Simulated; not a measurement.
Problem. AlNi (CsCl type, Pm-3m) is relaxed with the unnamed program at the PBEsol level (PAW). What lattice parameters of the conventional cell result?

Solution. a = 2.862 Å.

Measured, for comparison: a (Å) 2.882 [static lattice; 0 K; as given in H. Levämäki, M. P. J. Punkkinen, K. Kokko et al., Physical Review B (2014), arXiv:1402.3671] against 2.862. The calculation is for a static lattice.

The PBEsol relaxation kept the symmetry of its start; of distortions, only those at the zone centre were tested. The run is not spin-polarised.

Potentials: the earlier of the program's two PAW sets. The files were generated under PBE; for other functionals the program regenerates the frozen cores, and for LDA and PBEsol the local potential too.
